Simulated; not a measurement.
TlCl: computed property card

TlCl:
Space group Pm-3m (No. 221); a = 3.694 Å, b = 3.694 Å, c = 3.694 Å, α = 90.00°, β = 90.00°, γ = 90.00°

```json
[
 {"atom": "Tl", "site": "1a", "symmetry": "m-3m", "x": "0.0000", "y": "0.0000", "z": "0.0000"},
 {"atom": "Cl", "site": "1b", "symmetry": "m-3m", "x": "0.5000", "y": "0.5000", "z": "0.5000"}
]
```

Space group Pm-3m (No. 221), CsCl type; conventional cell a = 3.694 Å, b = 3.694 Å, c = 3.694 Å, α = 90.00°, β = 90.00°, γ = 90.00°.

Method: DFT-LDA with PAW potentials. Structure relaxed to zero pressure with the same functional. Other levels are named where they apply.

**Cell and energy**

```
Property                                                             Value
-----------------------------------------------------  -------------------
Volume per atom                                                   25.21 Å³
Density                                                         7.90 g/cm³
Formation energy from the elements (no fitted shifts)  -87 kJ/mol of atoms
```

**Electronic structure**

```
Property                                                 Result
-----------------------  --------------------------------------
Band gap                                       1.57 eV (direct)
Valence-band maximum                                       at X
Conduction-band minimum             at X (3 equivalent valleys)
Electron effective mass  0.12, 0.25, 0.25 mₑ (principal values)
Hole effective mass      0.17, 0.50, 0.50 mₑ (principal values)
```

**Mechanics**

```
Property                                                                      Result
--------------------------------------------  --------------------------------------
Bulk modulus (Birch–Murnaghan fit)                                          37.6 GPa
Pressure derivative B′                                                           5.1
Elastic constants (relaxed ions, GPa)             C11 = 55.0, C12 = 28.9, C44 = 14.6
Mechanical stability                          stable (all eigenvalues of C positive)
Hill bulk and shear moduli                                         37.6 and 14.0 GPa
Young's modulus                                                             37.3 GPa
Poisson's ratio                                                                 0.33
Debye temperature from the elastic constants                                   151 K
```

**Dielectric response**

```
Quantity                                                                 Value
--------------------------------------------------------  --------------------
Electronic dielectric constant ε∞ (DFPT)                                  6.35
Static dielectric constant ε0 (ions relaxed, cell fixed)                  43.9
Born charges (a third of the trace)                       Tl +2.17, Cl -2.17 e
```

**Phonons**

```
Item                                                                       Value
--------------------------------------------------  ----------------------------
Highest zone-centre frequency (without LO–TO term)                       64 cm⁻¹
Zone-centre stability                                     no imaginary mode at Γ
Dynamical stability on the path                     stable (no imaginary branch)
Zero-point energy                                                  14.5 meV/atom
Vibrational entropy at 300 K                             54.6 J/(K·mol of atoms)
```

Measured values beside these (the calculation is for a static lattice, so differences also hold thermal and zero-point effects unless the basis says static lattice):

| quantity | measured | LDA | basis and source |
|---|---|---|---|
| ε∞ | 4.76 | 6.35 | room temperature; 300 K; as given in arXiv:1907.03971 |
| ε0 | 32.6 | 43.9 | room temperature; 300 K; as given in arXiv:1907.03971 |
| ΔH_f (eV/atom) | -1.06 | -0.90 | room temperature; 298 K; as given in Amanda Wang, Ryan Kingsbury, Matthew McDermott et al., Scientific Reports (2021), doi:10.1038/s41598-021-94550-5 |

The LDA relaxation kept the symmetry of its start. The volume moved by -15 % from the start of the relaxation. The volume fell by over 15 % from the filed cell, which may lack light atoms or belong to other conditions. The references are the lowest solids computed at this level, not always the standard phases (solids in place of the gases). Scalar-relativistic: spin–orbit coupling is off unless named, which matters more the heavier the elements.

Potentials: the later of the program's two PAW sets.
